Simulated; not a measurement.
C, first-principles data

C:
```xyz
2
Lattice="0.0000 1.7801 1.7801 1.7801 0.0000 1.7801 1.7801 1.7801 0.0000" Properties=species:S:1:pos:R:3 pbc="T T T"
C      1.7801     1.7801     1.7801
C      2.6702     2.6702     2.6702
```

Space group Fd-3m (No. 227), diamond; conventional cell a = 3.560 Å, b = 3.560 Å, c = 3.560 Å, α = 90.00°, β = 90.00°, γ = 90.00°.

Method: DFT-r²SCAN with PAW potentials. Structure relaxed to zero pressure with the same functional. Other levels are named where they apply.

Cell and energy:

- Volume per atom = 5.64 Å³
- Density = 3.54 g/cm³

Electronic structure:

- Band gap = 4.36 eV (indirect)
- Valence-band maximum = at Γ
- Conduction-band minimum = on the Γ–X line, 72 % of the way from Γ (6 equivalent valleys)
- Smallest direct gap on the standard path = 5.89 eV
- Electron effective mass = 0.28, 0.28, 1.6 mₑ (principal values)
- Hole effective mass, band 1 of 3 at the edge = 0.47 along [100], 2.0 along [110], 0.65 along [111] (mₑ)
- Hole effective mass, band 2 of 3 at the edge = 0.28 along [100], 0.28 along [110], 0.65 along [111] (mₑ)
- Hole effective mass, band 3 of 3 at the edge = 0.28 along [100], 0.19 along [110], 0.16 along [111] (mₑ)
- HSE06 gap on the r²SCAN cell = 5.30 eV

Mechanics:

- Bulk modulus (Birch–Murnaghan fit) = 449 GPa
- Pressure derivative B′ = 3.7
- Elastic constants (relaxed ions, GPa) = C11 = 1110, C12 = 120, C44 = 586
- Mechanical stability = stable (all eigenvalues of C positive)
- Hill bulk and shear moduli = 450 and 548 GPa
- Young's modulus = 1170 GPa
- Poisson's ratio = 0.07
- Debye temperature from the elastic constants = 2270 K

Measured values beside these (the calculation is for a static lattice, so differences also hold thermal and zero-point effects unless the basis says static lattice):

| quantity | measured | r²SCAN | basis and source |
|---|---|---|---|
| gap (eV) | 5.48 | 4.36; HSE06 5.30 | 0 K or low temperature; as given in arXiv:1206.3780 |
| a (Å) | 3.553 | 3.560 | static lattice; 0 K; static lattice: zero-point anharmonic expansion removed; as given in Daniel Mejia-Rodriguez, S. B. Trickey, Physical review. B. (2018), arXiv:1807.09216 |
| B₀ (GPa) | 455 | 449 | static lattice; 0 K; 0 K value with the zero-point phonon effect removed; as given in Daniel Mejia-Rodriguez, S. B. Trickey, Physical review. B. (2018), arXiv:1807.09216 |
| G_Hill (GPa) | 534 | 548 | temperature not stated; as given in Cormac Toher, Corey Oses, Jose J. Plata et al., Physical Review Materials (2017), arXiv:1611.05714 |
| C11 (GPa) | 1080 | 1110 | 0 K or low temperature; as given in arXiv:2110.11888 |
| C12 (GPa) | 125 | 120 | 0 K or low temperature; as given in arXiv:2110.11888 |
| C44 (GPa) | 579 | 586 | 0 K or low temperature; as given in arXiv:2110.11888 |

Symmetry was held in the r²SCAN relaxation.

Potentials: the earlier of the program's two PAW sets. The files were generated under PBE; for other functionals the program regenerates the frozen cores, and for LDA and PBEsol the local potential too.
